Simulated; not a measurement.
Ir (fcc (Cu type), Fm-3m) is relaxed with LDA in a plane-wave PAW code. What lattice parameters of the conventional cell result?

a = 3.811 Å.

Measured, for comparison: a (Å) 3.831 [static lattice; 0 K; as given in Daniel Mejia-Rodriguez, S. B. Trickey, Physical review. B. (2018), arXiv:1807.09216] against 3.811. The calculation is for a static lattice.

The LDA relaxation kept the symmetry of its start. The run is not spin-polarised. Spin–orbit coupling is left out wherever it is not named.

Potentials: the later of the program's two PAW sets.
